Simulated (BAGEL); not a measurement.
# C4H6 (SMILES C1C2CC12) at HF/6-31G(d) (density fitting with cc-pvqz-jkfit, spherical functions)

What is the vertical ionisation energy of C4H6 at HF/6-31G* (density fitting with cc-pvqz-jkfit, spherical functions)? 

The calculation is run with BAGEL 1.2.2.

**The experiment to reproduce.**

NIST CCCBDB quotes, for the gas: dipole moment 0.68 D.

How close the calculation comes is told below.

## 1. The structure to begin with

C4H6 has 10 atoms, charge 0, and is taken as a singlet. SMILES: `C1C2CC12`. The coordinates come from a PBE0-D4/def2-TZVP relaxation.

Bond lengths: C1–C2 1.489 Å, C2–C3 1.489 Å, C1–C4 1.489 Å, C2–C4 1.478 Å, C3–C4 1.489 Å, C1–H5 1.086 Å, C1–H6 1.091 Å, C2–H7 1.078 Å, C3–H8 1.091 Å, C3–H9 1.086 Å, C4–H10 1.078 Å. Some angles: C1–C2–C3 98.3°, C1–C2–C4 60.3°, C3–C2–C4 60.3°, C2–C1–C4 59.5°, C2–C3–C4 59.5°, C1–C4–C2 60.3°, C1–C4–C3 98.3°, C2–C4–C3 60.3°, C1–C2–H7 130.1°, C3–C2–H7 130.1°.

## 2. The energy at HF/6-31G(d) (density fitting with cc-pvqz-jkfit, spherical functions)

input.json reads:

```json
{ "bagel" : [

{
  "title" : "molecule",
  "basis" : "6-31gs.json",
  "df_basis" : "cc-pvqz-jkfit",
  "angstrom" : "true",
  "geometry" : [
    { "atom" : "C", "xyz" : [      -0.500360,       0.926240,      -0.506260 ] },
    { "atom" : "C", "xyz" : [      -0.480080,      -0.553570,      -0.339790 ] },
    { "atom" : "C", "xyz" : [       0.234320,      -0.614330,       0.965540 ] },
    { "atom" : "C", "xyz" : [       0.762290,       0.222750,      -0.147350 ] },
    { "atom" : "H", "xyz" : [      -0.581140,       1.306650,      -1.520300 ] },
    { "atom" : "H", "xyz" : [      -0.999060,       1.537560,       0.247130 ] },
    { "atom" : "H", "xyz" : [      -0.700790,      -1.335320,      -1.047900 ] },
    { "atom" : "H", "xyz" : [      -0.206710,      -0.123920,       1.834450 ] },
    { "atom" : "H", "xyz" : [       0.771970,      -1.530770,       1.190450 ] },
    { "atom" : "H", "xyz" : [       1.699560,       0.164700,      -0.675970 ] }
  ]
},

{ "title" : "hf" },

{ "title" : "print", "file" : "orbitals.molden", "orbitals" : "true" }

]}
```

The basis set 6-31G* is read from a file made from the Basis Set Exchange's data (not shown).

The run is started by

```bash
$ BAGEL_NUM_THREADS=1 BAGEL input.json > input.out
```

What it wrote:

```text
* using 1 threads per process

  ===============================================================
  ===============================================================

  *** Geometry ***

  { "atom" : "C", "xyz" : [     -0.945543,      1.750340,     -0.956693 ] },
  { "atom" : "C", "xyz" : [     -0.907220,     -1.046096,     -0.642110 ] },
  { "atom" : "C", "xyz" : [      0.442801,     -1.160915,      1.824606 ] },
  { "atom" : "C", "xyz" : [      1.440519,      0.420936,     -0.278451 ] },
  { "atom" : "H", "xyz" : [     -1.098195,      2.469211,     -2.872951 ] },
  { "atom" : "H", "xyz" : [     -1.887950,      2.905567,      0.467008 ] },
  { "atom" : "H", "xyz" : [     -1.324301,     -2.523389,     -1.980244 ] },
  { "atom" : "H", "xyz" : [     -0.390625,     -0.234175,      3.466608 ] },
  { "atom" : "H", "xyz" : [      1.458812,     -2.892736,      2.249624 ] },
  { "atom" : "H", "xyz" : [      3.211703,      0.311238,     -1.277398 ] },

  Number of auxiliary basis functions:      730

  Since a DF basis is specified, we compute 2- and 3-index integrals:
    o Being stored without compression. Storage requirement is 0.027 GB

  Number of basis functions:       68
  Number of electrons      :       30

    * METHOD: MOLECULE                             0.60

  *** RHF ***

  === Nuclear Repulsion ===
   116.9673174099

      * DIIS with orbital gradients will be used.

  === RHF iteration (6-31gs.json) ===
      0       -154.76955824          0.01732010           0.09
      1       -154.85664612          0.00693906           0.08
      2       -154.86954525          0.00212516           0.08
      3       -154.87082614          0.00021274           0.08
      4       -154.87084168          0.00006508           0.08
      5       -154.87084316          0.00000812           0.08
      6       -154.87084323          0.00000249           0.08
      7       -154.87084323          0.00000071           0.08
      8       -154.87084323          0.00000011           0.08
      9       -154.87084323          0.00000003           0.08
     10       -154.87084323          0.00000001           0.09
    * SCF iteration converged.

    * Permanent dipole moment:
           (   -0.132017,     0.154833,     0.227966) a.u.

    * METHOD: HF                                   1.11

    * METHOD: PRINT                                0.01

  ===============================================================
```

Run time: 1.9 s. Hardware: 1 thread of Arm Neoverse V2, shared host; peak memory 0.12 GiB.

## 3. The doublet cation, same level

input.json reads:

```json
{ "bagel" : [

{
  "title" : "molecule",
  "basis" : "6-31gs.json",
  "df_basis" : "cc-pvqz-jkfit",
  "angstrom" : true,
  "geometry" : [
    { "atom" : "C", "xyz" : [   -0.500360,    0.926240,   -0.506260 ] },
    { "atom" : "C", "xyz" : [   -0.480080,   -0.553570,   -0.339790 ] },
    { "atom" : "C", "xyz" : [    0.234320,   -0.614330,    0.965540 ] },
    { "atom" : "C", "xyz" : [    0.762290,    0.222750,   -0.147350 ] },
    { "atom" : "H", "xyz" : [   -0.581140,    1.306650,   -1.520300 ] },
    { "atom" : "H", "xyz" : [   -0.999060,    1.537560,    0.247130 ] },
    { "atom" : "H", "xyz" : [   -0.700790,   -1.335320,   -1.047900 ] },
    { "atom" : "H", "xyz" : [   -0.206710,   -0.123920,    1.834450 ] },
    { "atom" : "H", "xyz" : [    0.771970,   -1.530770,    1.190450 ] },
    { "atom" : "H", "xyz" : [    1.699560,    0.164700,   -0.675970 ] }
  ]
},
{ "title" : "uhf", "charge" : 1, "nopen" : 1 },
{ "title" : "print", "file" : "orbitals.molden", "orbitals" : true }

]}
```

The basis set 6-31G* is read from a file made from the Basis Set Exchange's data (not shown).

The run is started by

```bash
$ BAGEL_NUM_THREADS=1 BAGEL input.json > input.out
```

What it wrote:

```text
* using 1 threads per process

  ===============================================================
  ===============================================================

  *** Geometry ***

  { "atom" : "C", "xyz" : [     -0.945543,      1.750340,     -0.956693 ] },
  { "atom" : "C", "xyz" : [     -0.907220,     -1.046096,     -0.642110 ] },
  { "atom" : "C", "xyz" : [      0.442801,     -1.160915,      1.824606 ] },
  { "atom" : "C", "xyz" : [      1.440519,      0.420936,     -0.278451 ] },
  { "atom" : "H", "xyz" : [     -1.098195,      2.469211,     -2.872951 ] },
  { "atom" : "H", "xyz" : [     -1.887950,      2.905567,      0.467008 ] },
  { "atom" : "H", "xyz" : [     -1.324301,     -2.523389,     -1.980244 ] },
  { "atom" : "H", "xyz" : [     -0.390625,     -0.234175,      3.466608 ] },
  { "atom" : "H", "xyz" : [      1.458812,     -2.892736,      2.249624 ] },
  { "atom" : "H", "xyz" : [      3.211703,      0.311238,     -1.277398 ] },

  Number of auxiliary basis functions:      730

  Since a DF basis is specified, we compute 2- and 3-index integrals:
    o Being stored without compression. Storage requirement is 0.027 GB

  Number of basis functions:       68
  Number of electrons      :       30

    * METHOD: MOLECULE                             0.59

  *** Open-shell HF ***

  === Nuclear Repulsion ===
   116.9673174099

      * DIIS with orbital gradients will be used.

  === UHF iteration (6-31gs.json) ===
      0       -154.47853342          0.02771728           0.17
      1       -154.56083060          0.00772512           0.17
      2       -154.56959657          0.00283525           0.17
      3       -154.57169219          0.00142756           0.17
      4       -154.57248654          0.00051042           0.17
      5       -154.57282565          0.00016967           0.17
      6       -154.57288515          0.00006763           0.17
      7       -154.57290143          0.00003544           0.17
      8       -154.57291179          0.00001037           0.17
      9       -154.57291312          0.00000506           0.17
     10       -154.57291336          0.00000276           0.16
     11       -154.57291344          0.00000109           0.16
     12       -154.57291345          0.00000027           0.17
     13       -154.57291345          0.00000010           0.17
     14       -154.57291345          0.00000003           0.17
     15       -154.57291345          0.00000001           0.17
     16       -154.57291345          0.00000001           0.17
    * SCF iteration converged.

    * S^2 (UHF) is 0.7896

    * Permanent dipole moment:
           (   -0.122841,     0.144025,     0.212070) a.u.

    * METHOD: UHF                                  3.02

    * METHOD: PRINT                                0.01

  ===============================================================
```

It took 3.9 s on 1 thread of Arm Neoverse V2, shared host; peak memory 0.12 GiB.

## 4. Outcome

Level: HF/6-31G* (density fitting with cc-pvqz-jkfit, spherical functions).

| quantity | value |
| --- | --- |
| singlet C4H6: total energy | -154.87084 Eh |
| singlet C4H6: dipole moment | 0.78 D |
| singlet C4H6: HOMO energy | -9.58 eV |
| singlet C4H6: LUMO energy | 6.83 eV |
| singlet C4H6: HOMO–LUMO gap | 16.41 eV |
| doublet cation: total energy | -154.57291 Eh |
| doublet cation: ⟨S²⟩ | 0.790 |
| vertical ionisation energy (to the doublet cation) | 8.107 eV |

In words: The vertical ionisation energy comes to 8.11 eV (782 kJ/mol). The negative HOMO energy of the first species, 9.58 eV, lies 1.48 eV above that difference. At HF/6-31G*: Experiment gives 0.68 D for the dipole moment (NIST CCCBDB), so the computed value is 0.10 D (14 %) too high.
